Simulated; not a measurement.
**SiF+ (triplet): correlated methods under varied settings at distance Si1–F2 = 2.926 Å**

What do other methods and options give for SiF+ (triplet) at this geometry, and how long do they take?

The runs use an electronic-structure code, Gaussian basis; the settings change from run to run.

29 further runs of the same task are left out: 9 for a known fault of the program, 14 that didn't finish, 6 set aside as unsound or not needed.

### 1 What is computed

The geometry derives from a PBE0/def2-TZVP stationary point (not a proven minimum). One bond is set to the value named and the two fragments are kept rigid.

2 atoms, charge 1, spin multiplicity 3.

Atoms are counted from 1 here; the program's logs count them from 0.

No contacts short enough for the rule that draws bonds.

### 2 CCSD(T)/6-31G

The input, in.yaml:

```yaml
crystal:
  periodic: [false, false, false]
  atoms:
    - {symbol: Si, position_ang: [0.000000, 0.000000, 0.000000]}
    - {symbol: F, position_ang: [0.000000, 0.000000, 2.926000]}
basis:
  gaussian: {orbitals: 6-31G, point_charges: [{charge: -1.00, position_ang: [3.785, 0.755, 0.545]}]}
total_charge: 1
magnetization: {spin_polarized: false, initial_magnetization: 2}
hamiltonian: {xc: {name: B3LYP}}
correlation: {method: ccsd_t, electrons: outside_noble_gas}
output: {forces: true}
```

Started as:

```
> dft run in.yaml --threads 1 --pin off --events-out ev --progress --plain --max-ram 2393MiB
```

Output:

```text
Functional definition: B3LYP
  name "B3LYP"
  cite "Stephens, Devlin, Chabalowski & Frisch, J. Phys. Chem. 98, 11623 (1994) doi:10.1021/j100096a001"
  cite "Becke, Phys. Rev. A 38, 3098 (1988) doi:10.1103/PhysRevA.38.3098"
  cite "Lee, Yang & Parr, Phys. Rev. B 37, 785 (1988) doi:10.1103/PhysRevB.37.785"
  cite "Vosko, Wilk & Nusair, Can. J. Phys. 58, 1200 (1980) doi:10.1139/p80-159"
  parameter a0 = 0.2
  parameter ax = 0.72
  parameter ac = 0.81
  exchange = (1 - a0 - ax)*slater_x + ax*b88_x + a0*exact_x
  correlation = (1 - ac)*vwn_rpa_c + ac*lyp_c
217 factors; integrals over basis functions are off by at most 3.4e-4 eV
mean field evaluation 1: about -10556.1034 eV, gradient 1.0e2 eV
mean field evaluation 2: about -10556.1307 eV, gradient 9.9e1 eV
mean field evaluation 4: about -10530.8500 eV, gradient 1.5e2 eV
mean field evaluation 8: about -10581.6361 eV, gradient 2.3e1 eV
mean field evaluation 16: about -10583.4486 eV, gradient 1.4e-2 eV
mean field evaluation 32: about -10583.4486 eV, gradient 1.2e-5 eV
mean field evaluation 64: about -10583.4486 eV, gradient 7.7e-2 eV
mean field evaluation 96: about -10583.4235 eV, gradient 5.7e-1 eV
mean field -10583.44863970 eV, -388.9345637900 hartree, gradient 2.4e-8 eV, S^2 2.000000; 6 other end points of the search recorded, 0 dependent functions left out
mean field evaluation 128: about -10556.9678 eV, gradient 1.9e1 eV
mean field evaluation 160: about -10559.4887 eV, gradient 9.5e-2 eV
mean field evaluation 192: about -10559.2897 eV, gradient 1.1e-1 eV
mean field evaluation 224: about -10559.4601 eV, gradient 1.9e0 eV
mean field evaluation 256: about -10559.4803 eV, gradient 3.4e-2 eV
mean field evaluation 288: about -10559.4868 eV, gradient 5.3e-2 eV
6 core orbitals not correlated: weight in the atoms' cores, before any rotation towards them, 1.000 or more for the frozen orbitals, at most 0.000 for the correlated occupied ones
reference -10559.31128525 eV, -388.0475323747 hartree; 6, 4 occupied and 10, 12 virtual orbitals, 217 factors
second order -2.72958660 eV of doubles, -0.09899670 eV of singles
cycle   1  -3.08965411 eV  change   -2.6e-1 eV  update   5.8e-2
cycle   2  -3.24228775 eV  change   -1.5e-1 eV  update   2.6e-2
cycle   3  -3.29879914 eV  change   -5.7e-2 eV  update   1.0e-2
cycle   4  -3.29930622 eV  change   -5.1e-4 eV  update   2.1e-3
cycle   5  -3.29925209 eV  change    5.4e-5 eV  update   9.0e-4
cycle   6  -3.29970035 eV  change   -4.5e-4 eV  update   5.0e-4
cycle   7  -3.29992794 eV  change   -2.3e-4 eV  update   2.9e-4
cycle   8  -3.29991749 eV  change    1.0e-5 eV  update   1.9e-4
cycle   9  -3.29988145 eV  change    3.6e-5 eV  update   1.4e-4
cycle  10  -3.29984022 eV  change    4.1e-5 eV  update   1.1e-4
cycle  11  -3.29983666 eV  change    3.6e-6 eV  update   9.2e-5
cycle  12  -3.29984727 eV  change   -1.1e-5 eV  update   6.8e-5
cycle  13  -3.29988372 eV  change   -3.6e-5 eV  update   5.3e-5
cycle  14  -3.29990150 eV  change   -1.8e-5 eV  update   4.3e-5
cycle  15  -3.29990496 eV  change   -3.5e-6 eV  update   3.1e-5
cycle  16  -3.29989170 eV  change    1.3e-5 eV  update   2.3e-5
cycle  17  -3.29988360 eV  change    8.1e-6 eV  update   1.9e-5
cycle  18  -3.29988344 eV  change    1.6e-7 eV  update   1.7e-5
cycle  19  -3.29988616 eV  change   -2.7e-6 eV  update   1.6e-5
cycle  20  -3.29988989 eV  change   -3.7e-6 eV  update   1.5e-5
cycle  21  -3.29989172 eV  change   -1.8e-6 eV  update   1.5e-5
cycle  22  -3.29988748 eV  change    4.2e-6 eV  update   1.4e-5
cycle  23  -3.29988161 eV  change    5.9e-6 eV  update   1.1e-5
cycle  24  -3.29988469 eV  change   -3.1e-6 eV  update   6.5e-6
cycle  25  -3.29988717 eV  change   -2.5e-6 eV  update   4.0e-6
cycle  26  -3.29988969 eV  change   -2.5e-6 eV  update   3.3e-6
cycle  27  -3.29989039 eV  change   -7.0e-7 eV  update   2.8e-6
cycle  28  -3.29988942 eV  change    9.7e-7 eV  update   2.4e-6
cycle  29  -3.29988839 eV  change    1.0e-6 eV  update   2.0e-6
cycle  30  -3.29988815 eV  change    2.4e-7 eV  update   1.5e-6
cycle  31  -3.29988872 eV  change   -5.7e-7 eV  update   1.0e-6
cycle  32  -3.29988940 eV  change   -6.8e-7 eV  update   6.4e-7
cycle  33  -3.29988955 eV  change   -1.5e-7 eV  update   4.1e-7
cycle  34  -3.29988937 eV  change    1.7e-7 eV  update   3.0e-7
cycle  35  -3.29988935 eV  change    2.6e-8 eV  update   2.6e-7
cycle  36  -3.29988931 eV  change    4.3e-8 eV  update   2.4e-7
cycle   1  -3.29988915 eV  update   2.2e-7
cycle   2  -3.29988915 eV  change    5.4e-9 eV  update   2.2e-7
cycle   3  -3.29988914 eV  change    6.0e-9 eV  update   2.1e-7
cycle   4  -3.29988918 eV  change   -4.1e-8 eV  update   2.0e-7
cycle   5  -3.29988917 eV  change    7.5e-9 eV  update   1.7e-7
cycle   6  -3.29988916 eV  change    1.6e-8 eV  update   1.4e-7
cycle   7  -3.29988914 eV  change    1.9e-8 eV  update   1.2e-7
cycle   8  -3.29988915 eV  change   -8.9e-9 eV  update   9.3e-8
cycle   9  -3.29988916 eV  change   -1.4e-8 eV  update   7.6e-8
cycle  10  -3.29988917 eV  change   -7.9e-9 eV  update   6.7e-8
cycle  11  -3.29988917 eV  change   -4.1e-9 eV  update   5.9e-8
cycle  12  -3.29988916 eV  change    1.0e-8 eV  update   5.4e-8
cycle  13  -3.29988916 eV  change   -1.4e-9 eV  update   4.9e-8
cycle  14  -3.29988917 eV  change   -1.2e-9 eV  update   4.3e-8
cycle  15  -3.29988917 eV  change   -6.8e-9 eV  update   4.1e-8
cycle  16  -3.29988917 eV  change    1.2e-9 eV  update   3.9e-8
cycle  17  -3.29988917 eV  change    1.2e-9 eV  update   3.9e-8
cycle  18  -3.29988917 eV  change    2.6e-9 eV  update   3.8e-8
cycle  19  -3.29988917 eV  change  -8.6e-10 eV  update   3.8e-8
cycle  20  -3.29988917 eV  change   -2.7e-9 eV  update   3.7e-8
cycle  21  -3.29988917 eV  change   -1.7e-9 eV  update   3.7e-8
cycle  22  -3.29988917 eV  change  -2.3e-10 eV  update   3.6e-8
cycle  23  -3.29988917 eV  change    3.8e-9 eV  update   3.6e-8
cycle  24  -3.29988917 eV  change   7.2e-10 eV  update   3.5e-8
cycle  25  -3.29988917 eV  change    1.6e-9 eV  update   3.5e-8
cycle  26  -3.29988917 eV  change   -2.8e-9 eV  update   3.5e-8
cycle  27  -3.29988917 eV  change   -1.8e-9 eV  update   3.4e-8
cycle  28  -3.29988917 eV  change   -1.7e-9 eV  update   3.4e-8
cycle  29  -3.29988917 eV  change    4.2e-9 eV  update   3.3e-8
cycle  30  -3.29988917 eV  change    2.0e-9 eV  update   3.2e-8
cycle  31  -3.29988917 eV  change   3.5e-10 eV  update   3.1e-8
cycle  32  -3.29988917 eV  change   4.5e-10 eV  update   3.1e-8
cycle  33  -3.29988917 eV  change   -4.0e-9 eV  update   3.0e-8
cycle  34  -3.29988917 eV  change    1.5e-9 eV  update   3.0e-8
cycle  35  -3.29988917 eV  change   -1.2e-9 eV  update   2.9e-8
cycle  36  -3.29988917 eV  change    2.1e-9 eV  update   2.9e-8
cycle  37  -3.29988917 eV  change   6.6e-10 eV  update   2.8e-8
cycle  38  -3.29988917 eV  change   8.5e-10 eV  update   2.7e-8
cycle  39  -3.29988917 eV  change   -4.1e-9 eV  update   2.5e-8
cycle  40  -3.29988917 eV  change   5.2e-10 eV  update   2.3e-8
cycle  41  -3.29988917 eV  change  -7.0e-10 eV  update   2.2e-8
cycle  42  -3.29988917 eV  change  -5.5e-10 eV  update   2.1e-8
cycle  43  -3.29988917 eV  change    2.6e-9 eV  update   2.1e-8
cycle  44  -3.29988917 eV  change   -1.4e-9 eV  update   2.0e-8
cycle  45  -3.29988917 eV  change    1.2e-9 eV  update   1.9e-8
cycle  46  -3.29988917 eV  change   -1.9e-9 eV  update   1.8e-8
cycle  47  -3.29988917 eV  change  -4.6e-10 eV  update   1.7e-8
cycle  48  -3.29988917 eV  change   1.2e-10 eV  update   1.6e-8
cycle  49  -3.29988917 eV  change    1.8e-9 eV  update   1.5e-8
cycle  50  -3.29988917 eV  change  -3.6e-10 eV  update   1.4e-8
cycle  51  -3.29988917 eV  change  -2.1e-11 eV  update   1.3e-8
cycle  52  -3.29988917 eV  change  -5.3e-10 eV  update   1.2e-8
cycle  53  -3.29988917 eV  change   -1.2e-9 eV  update   1.2e-8
cycle  54  -3.29988917 eV  change    1.0e-9 eV  update   1.1e-8
cycle  55  -3.29988917 eV  change   1.7e-10 eV  update   1.1e-8
cycle  56  -3.29988917 eV  change   6.1e-10 eV  update   1.1e-8
cycle  57  -3.29988917 eV  change   9.3e-11 eV  update   1.1e-8
cycle  58  -3.29988917 eV  change  -1.0e-10 eV  update   9.8e-9
cycle  59  -3.29988917 eV  change  -5.7e-10 eV  update   8.5e-9
cycle  60  -3.29988917 eV  change   9.9e-10 eV  update   7.1e-9
perturbative correction -0.02124598 eV, -0.0007807754 hartree
the calculation of the forces begins
mean field evaluation 320: about -10559.3113 eV, gradient 1.0e1 eV
Total energy: -10562.63242040 eV, -388.1695818403 hartree
Atom 0 at     0.000000     0.000000     0.000000 Å, force     1.016957     0.202854     0.179186 eV/Å
Atom 1 at     0.000000     0.000000     2.926000 Å, force     0.034729     0.006927    -0.054601 eV/Å
Dipole moment:     0.125279     0.024989    -1.040528 e Å
```

Run time: 4.7 s. Hardware: 1 thread of Arm Neoverse V2, shared host.

From the report: correlation -3.3211 eV; T1 0.016; largest double amplitude 0.11. The orbitals are Kohn-Sham ones, so correlation energy and T1 don't compare with those on Hartree-Fock orbitals.

### 3 CISD/6-31G

The input, in.yaml:

```yaml
crystal:
  periodic: [false, false, false]
  atoms:
    - {symbol: Si, position_ang: [0.000000, 0.000000, 0.000000]}
    - {symbol: F, position_ang: [0.000000, 0.000000, 2.926000]}
basis:
  gaussian: {orbitals: 6-31G}
total_charge: 1
magnetization: {spin_polarized: false, initial_magnetization: 2}
correlation: {active_space: {ras: {orbitals: [10, 2, 10], electrons: 22, max_holes: 2, max_particles: 2}, fixed_orbitals: true}}
accuracy: high
output: {forces: true}
```

Launched as before.

Output:

```text
Functional definition: HF
  name "HF"
  cite "Fock, Z. Phys. 61, 126 (1930) doi:10.1007/BF01340294"
  parent pbe
  exchange = exact_x
  correlation = 0
376 factors; integrals over basis functions are off by at most 5.3e-9 eV
mean field evaluation 1: about -10533.6984 eV, gradient 7.6e1 eV
mean field evaluation 2: about -10533.7113 eV, gradient 7.6e1 eV
mean field evaluation 4: about -10536.8692 eV, gradient 6.5e1 eV
mean field evaluation 8: about -10555.3671 eV, gradient 2.1e0 eV
mean field evaluation 16: about -10555.3822 eV, gradient 2.1e-5 eV
mean field evaluation 32: about -10555.4030 eV, gradient 1.8e-1 eV
mean field evaluation 64: about -10555.6126 eV, gradient 3.6e-2 eV
mean field evaluation 96: about -10555.2795 eV, gradient 3.6e-5 eV
mean field evaluation 128: about -10555.4151 eV, gradient 2.8e-1 eV
mean field evaluation 160: about -10555.2848 eV, gradient 1.7e-1 eV
mean field evaluation 192: about -10555.6006 eV, gradient 8.3e-1 eV
mean field evaluation 224: about -10555.6124 eV, gradient 2.5e-1 eV
mean field evaluation 256: about -10555.3957 eV, gradient 1.0e-5 eV
mean field evaluation 288: about -10555.5980 eV, gradient 1.4e-2 eV
mean field evaluation 320: about -10555.3955 eV, gradient 4.4e-1 eV
mean field evaluation 352: about -10555.3822 eV, gradient 4.2e-5 eV
mean field -10555.61291377 eV, -387.9116197295 hartree, gradient 2.3e-8 eV, S^2 2.000000; 23 other end points of the search recorded, 0 dependent functions left out
reference -10555.61291377 eV, -387.9116197295 hartree; 12, 10 occupied and 10, 12 virtual orbitals, 376 factors
state -10558.78814611 eV, -388.0283073659 hartree
the calculation of the forces begins
Total energy: -10558.78814611 eV, -388.0283073659 hartree
Atom 0 at     0.000000     0.000000     0.000000 Å, force     0.000000    -0.000000     0.068868 eV/Å
Atom 1 at     0.000000     0.000000     2.926000 Å, force     0.000000     0.000000    -0.068868 eV/Å
Dipole moment:     0.000000     0.000000    -1.052669 e Å
```

Run time: 3.3 s. Hardware: 1 thread of Arm Neoverse V2, shared host.

From the report: 26,030 determinants.

### 4 CCSD(T)/def2-mTZVP

The input, in.yaml:

```yaml
crystal:
  periodic: [false, false, false]
  atoms:
    - {symbol: Si, position_ang: [0.000000, 0.000000, 0.000000]}
    - {symbol: F, position_ang: [0.000000, 0.000000, 2.926000]}
basis:
  gaussian: {orbitals: def2-mTZVP}
total_charge: 1
magnetization: {spin_polarized: false, initial_magnetization: 2}
hamiltonian: {xc: {name: B3LYP}, pseudopotentials: {relativity: scalar}}
correlation: {method: ccsd_t, electrons: valence}
```

The command is unchanged.

Output:

```text
Functional definition: B3LYP
  name "B3LYP"
  cite "Stephens, Devlin, Chabalowski & Frisch, J. Phys. Chem. 98, 11623 (1994) doi:10.1021/j100096a001"
  cite "Becke, Phys. Rev. A 38, 3098 (1988) doi:10.1103/PhysRevA.38.3098"
  cite "Lee, Yang & Parr, Phys. Rev. B 37, 785 (1988) doi:10.1103/PhysRevB.37.785"
  cite "Vosko, Wilk & Nusair, Can. J. Phys. 58, 1200 (1980) doi:10.1139/p80-159"
  parameter a0 = 0.2
  parameter ax = 0.72
  parameter ac = 0.81
  exchange = (1 - a0 - ax)*slater_x + ax*b88_x + a0*exact_x
  correlation = (1 - ac)*vwn_rpa_c + ac*lyp_c
327 factors; integrals over basis functions are off by at most 4.0e-4 eV
mean field evaluation 1: about -10569.1810 eV, gradient 1.1e2 eV
mean field evaluation 2: about -10569.2402 eV, gradient 1.1e2 eV
mean field evaluation 4: about -10541.8041 eV, gradient 1.5e2 eV
mean field evaluation 8: about -10595.8978 eV, gradient 9.0e0 eV
mean field evaluation 16: about -10598.4096 eV, gradient 2.9e0 eV
mean field evaluation 32: about -10598.6285 eV, gradient 1.9e-8 eV
mean field evaluation 64: about -10598.6284 eV, gradient 1.6e-1 eV
mean field evaluation 96: about -10598.6285 eV, gradient 2.1e-1 eV
mean field evaluation 128: about -10498.0386 eV, gradient 7.1e1 eV
mean field -10598.62847651 eV, -389.4924125033 hartree, gradient 1.8e-8 eV, S^2 2.000000; 10 other end points of the search recorded, 0 dependent functions left out
mean field evaluation 160: about -10574.2483 eV, gradient 6.1e-4 eV
mean field evaluation 192: about -10574.2738 eV, gradient 1.2e0 eV
mean field evaluation 224: about -10574.4974 eV, gradient 3.0e-1 eV
mean field evaluation 256: about -10574.5599 eV, gradient 3.3e-2 eV
mean field evaluation 288: about -10574.3564 eV, gradient 4.9e-1 eV
mean field evaluation 320: about -10570.4351 eV, gradient 2.0e0 eV
6 core orbitals not correlated: weight in the atoms' cores, before any rotation towards them, 1.000 or more for the frozen orbitals, at most 0.000 for the correlated occupied ones
reference -10574.07462408 eV, -388.5900750698 hartree; 6, 4 occupied and 29, 31 virtual orbitals, 327 factors
second order -5.15790417 eV of doubles, -0.31367659 eV of singles
cycle   1  -5.78603020 eV  change   -3.2e-1 eV  update   6.4e-2
cycle   2  -5.96175696 eV  change   -1.8e-1 eV  update   2.7e-2
cycle   3  -6.03138231 eV  change   -7.0e-2 eV  update   1.2e-2
cycle   4  -6.03502541 eV  change   -3.6e-3 eV  update   3.5e-3
cycle   5  -6.03530767 eV  change   -2.8e-4 eV  update   1.4e-3
cycle   6  -6.03580452 eV  change   -5.0e-4 eV  update   7.0e-4
cycle   7  -6.03612029 eV  change   -3.2e-4 eV  update   5.0e-4
cycle   8  -6.03615989 eV  change   -4.0e-5 eV  update   3.6e-4
cycle   9  -6.03618773 eV  change   -2.8e-5 eV  update   2.6e-4
cycle  10  -6.03614518 eV  change    4.3e-5 eV  update   1.7e-4
cycle  11  -6.03612020 eV  change    2.5e-5 eV  update   8.8e-5
cycle  12  -6.03614186 eV  change   -2.2e-5 eV  update   4.2e-5
cycle  13  -6.03615086 eV  change   -9.0e-6 eV  update   2.3e-5
cycle  14  -6.03616072 eV  change   -9.9e-6 eV  update   1.3e-5
cycle  15  -6.03616621 eV  change   -5.5e-6 eV  update   9.6e-6
perturbative correction -0.09668429 eV, -0.0035530822 hartree
Total energy: -10580.20747458 eV, -388.8154531686 hartree
Relativity: scalar
```

Wall time 7 s (1 thread of Arm Neoverse V2, shared host).

From the report: correlation -6.1329 eV; T1 0.018; largest double amplitude 0.10. The orbitals are Kohn-Sham ones, so correlation energy and T1 don't compare with those on Hartree-Fock orbitals.

### 5 CASSCF(16,9)/def2-SVP

The input, in.yaml:

```yaml
crystal:
  periodic: [false, false, false]
  atoms:
    - {symbol: Si, position_ang: [0.000000, 0.000000, 0.000000]}
    - {symbol: F, position_ang: [0.000000, 0.000000, 2.926000]}
basis:
  gaussian: {orbitals: def2-SVP}
total_charge: 1
magnetization: {spin_polarized: false, initial_magnetization: 2}
correlation: {active_space: {window: {electrons: 16, orbitals: 9}}}
```

The command is unchanged.

Output:

```text
Functional definition: HF
  name "HF"
  cite "Fock, Z. Phys. 61, 126 (1930) doi:10.1007/BF01340294"
  parent pbe
  exchange = exact_x
  correlation = 0
297 factors; integrals over basis functions are off by at most 7.4e-4 eV
mean field evaluation 1: about -10529.5619 eV, gradient 7.6e1 eV
mean field evaluation 2: about -10529.5599 eV, gradient 7.6e1 eV
mean field evaluation 4: about -10533.6282 eV, gradient 6.1e1 eV
mean field evaluation 8: about -10551.0421 eV, gradient 3.9e0 eV
mean field evaluation 16: about -10551.1050 eV, gradient 2.2e-1 eV
mean field evaluation 32: about -10551.3208 eV, gradient 9.3e-4 eV
mean field evaluation 64: about -10551.0871 eV, gradient 1.1e-5 eV
mean field evaluation 96: about -10551.3020 eV, gradient 1.7e0 eV
mean field evaluation 128: about -10551.3083 eV, gradient 1.6e-1 eV
mean field evaluation 160: about -10551.2824 eV, gradient 4.4e-1 eV
mean field evaluation 192: about -10551.3074 eV, gradient 1.6e-1 eV
mean field evaluation 224: about -10543.3954 eV, gradient 1.0e0 eV
mean field evaluation 256: about -10549.1624 eV, gradient 7.4e0 eV
mean field evaluation 288: about -10551.0523 eV, gradient 1.0e1 eV
mean field -10551.32076386 eV, -387.7538861296 hartree, gradient 2.5e-6 eV, S^2 2.000000; 22 other end points of the search recorded, 0 dependent functions left out
reference -10551.32076386 eV, -387.7538861296 hartree; 12, 10 occupied and 20, 22 virtual orbitals, 297 factors
state -10551.32132388 eV, -387.7539067100 hartree
Total energy: -10551.32132388 eV, -387.7539067100 hartree
```

It took 4.6 s on 1 thread of Arm Neoverse V2, shared host.

From the report: 81 determinants; active occupations 2.00, 2.00, 2.00, 2.00, 2.00, 2.00, 2.00, 1.00, 1.00.

### 6 NEVPT4(SD)(10,7)/6-31G

The input, in.yaml:

```yaml
crystal:
  periodic: [false, false, false]
  atoms:
    - {symbol: Si, position_ang: [0.000000, 0.000000, 0.000000]}
    - {symbol: F, position_ang: [0.000000, 0.000000, 2.926000]}
basis:
  gaussian: {orbitals: 6-31G}
total_charge: 1
magnetization: {spin_polarized: false, initial_magnetization: 2}
correlation: {method: fic_nevpt4_sd, electrons: valence, active_space: {window: {electrons: 10, orbitals: 7}}}
```

Launched as before.

Output:

```text
Functional definition: HF
  name "HF"
  cite "Fock, Z. Phys. 61, 126 (1930) doi:10.1007/BF01340294"
  parent pbe
  exchange = exact_x
  correlation = 0
217 factors; integrals over basis functions are off by at most 3.4e-4 eV
mean field evaluation 1: about -10533.6998 eV, gradient 7.6e1 eV
mean field evaluation 2: about -10533.7123 eV, gradient 7.6e1 eV
mean field evaluation 4: about -10536.8639 eV, gradient 6.5e1 eV
mean field evaluation 8: about -10555.3675 eV, gradient 2.1e0 eV
mean field evaluation 16: about -10555.3820 eV, gradient 2.0e-5 eV
mean field evaluation 32: about -10555.6128 eV, gradient 4.5e-2 eV
mean field evaluation 64: about -10553.2141 eV, gradient 1.4e1 eV
mean field evaluation 96: about -10555.6128 eV, gradient 1.6e-6 eV
mean field evaluation 128: about -10555.6128 eV, gradient 1.7e-5 eV
mean field evaluation 160: about -10555.6029 eV, gradient 4.3e-1 eV
mean field evaluation 192: about -10555.6128 eV, gradient 7.3e-2 eV
mean field evaluation 224: about -10555.3892 eV, gradient 1.8e-1 eV
mean field evaluation 256: about -10555.5903 eV, gradient 1.2e0 eV
mean field evaluation 288: about -10555.3956 eV, gradient 8.3e-2 eV
mean field evaluation 320: about -10555.3956 eV, gradient 2.1e-3 eV
mean field evaluation 352: about -10555.3935 eV, gradient 5.5e-2 eV
mean field -10555.61282338 eV, -387.9116164078 hartree, gradient 5.1e-6 eV, S^2 2.000000; 23 other end points of the search recorded, 0 dependent functions left out
reference -10555.61282338 eV, -387.9116164078 hartree; 12, 10 occupied and 10, 12 virtual orbitals, 217 factors
state -10556.00618229 eV, -387.9260720812 hartree
state -10556.00618229 eV, -387.9260720812 hartree; corrected -10558.69776282 eV, -388.0249858413 hartree
Total energy: -10558.69776282 eV, -388.0249858413 hartree
```

It took 1.7 s on 1 thread of Arm Neoverse V2, shared host.

From the report: 113 determinants; active occupations 2.00, 2.00, 2.00, 1.96, 1.00, 1.00, 0.04.

(Part 1 of 2 ends here.)
